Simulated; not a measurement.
PtS, first-principles data

PtS:
```yaml
crystal:
  lattice:
    - [3.49561, 0.00000, 0.00000]
    - [0.00000, 3.49561, 0.00000]
    - [0.00000, 0.00000, 6.11118]
  atoms:
    - { symbol: Pt, position: [0.50000, 0.00000, 0.50000] }
    - { symbol: Pt, position: [0.00000, 0.50000, 0.00000] }
    - { symbol: S, position: [0.00000, 0.00000, 0.75000] }
    - { symbol: S, position: [0.00000, 0.00000, 0.25000] }
```

Space group P4_2/mmc (No. 131); conventional cell a = b = 3.4956 Å, c = 6.1112 Å, α = β = γ = 90.00°.

Method: r²SCAN in a plane-wave PAW code. Structure relaxed to zero pressure with the same functional. Other levels are named where they apply.

Cell and energy:

Volume per atom: 18.67 Å³
Density: 10.10 g/cm³
Formation energy from the elements (no fitted shifts): -53 kJ/mol of atoms

Electronic structure:

- Band gap: 0.79 eV (direct)
- Valence-band maximum: at M
- Conduction-band minimum: at M
- Electron effective mass: 0.78, 1.4, 1.4 mₑ (principal values)
- Electron effective mass with spin–orbit coupling: 0.98, 1.6, 1.6 mₑ (principal values)
- Hole effective mass with spin–orbit coupling: 0.27, 0.27, 4.4 mₑ (principal values)
- HSE06 gap on the r²SCAN cell: 1.76 eV
- Gap with spin–orbit coupling: 0.70 eV

Mechanics:

- Bulk modulus (Birch–Murnaghan fit): 135 GPa
- Pressure derivative B′: 4.1

Charges:

Bader charges: Pt +0.31, S -0.31 e

Measured values beside these (the calculation is for a static lattice, so differences also hold thermal and zero-point effects unless the basis says static lattice):

| quantity | measured | r²SCAN | basis and source |
|---|---|---|---|
| gap (eV) | 0.80 | 0.79 (0.70 with spin–orbit coupling); HSE06 1.76 | room temperature; as given in M. J. van Setten, M. Giantomassi, X. Gonze et al., Physical review. B. (2017), arXiv:1709.07349 |

The workflow started from a Materials Project entry (that database holds measured and hypothetical structures alike); the Crystallography Open Database files this formula in space group No. 131, but the cells were not matched. Its standing as an ambient phase is unchecked. The cell was relaxed with r²SCAN under the symmetry of its start; whether a distortion lowers the energy is not shown. No spin polarisation was allowed. The references are the lowest solids computed at this level, not always the standard phases. Scalar-relativistic: spin–orbit coupling is off unless named, which matters more the heavier the elements.

Potentials: the later of the program's two PAW sets.
